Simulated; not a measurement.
System: rock-salt SnTe (cubic form, which distorts at low temperature). Method: PBE0 (PAW).

Run with plane-wave cutoff 520 eV, 8×8×8 k mesh, scalar-relativistic PAW data made under PBE.

Cell (relaxed at this level):

```cif
data_Sn4Te4
_chemical_formula_sum 'Sn4 Te4'
_space_group_name_H-M_alt 'Fm-3m'
_space_group_IT_number 225
_space_group_name_Hall '-F 4 2 3'
_cell_length_a 6.36607
_cell_length_b 6.36607
_cell_length_c 6.36607
_cell_angle_alpha 90.000
_cell_angle_beta 90.000
_cell_angle_gamma 90.000
loop_
_atom_site_label
_atom_site_type_symbol
_atom_site_symmetry_multiplicity
_atom_site_Wyckoff_symbol
_atom_site_fract_x
_atom_site_fract_y
_atom_site_fract_z
_atom_site_occupancy
Sn1 Sn 4 a 0.00000 0.00000 0.00000 1
Te1 Te 4 b 0.50000 0.50000 0.50000 1
```
(The calculation used a cell of 2 atoms; values per cell refer to that cell.)

Q: Estimate the polycrystal shear modulus (Hill average), Young modulus, Voigt–Reuss–Hill bulk modulus, elastic constant C11, Poisson ratio, elastic constant C12 and elastic constant C44 that the calculation returns.

A: 
* **polycrystal shear modulus (Hill average)**: 30.7 GPa
* **Young modulus**: 75.0 GPa
* **Voigt–Reuss–Hill bulk modulus**: 44.8 GPa
* **elastic constant C11**: 127 GPa
* **Poisson ratio**: 0.221
* **elastic constant C12**: 3.49 GPa
* **elastic constant C44**: 18.4 GPa

Measured, for comparison: elastic constant C11 109 GPa, elastic constant C12 2.1 GPa, elastic constant C44 9.69 GPa (temperature not stated, not corrected to a static lattice; as tabulated in Oses et al. (2018), arXiv:1811.08464). Computed (rounded) less measured: elastic constant C11 +17 %, elastic constant C12 +66 %, elastic constant C44 +90 %.

Note: symmetry holds this phase in the static calculation, where it need not be a minimum; the run passed through a metallic state, so it can have ended on another state than the lowest.

Elastic constants are with the ions relaxed.

Spin–orbit coupling is not included.

The computed numbers hold no vibrational or temperature effects.

It cost very roughly 90 core-minutes of CPU time.
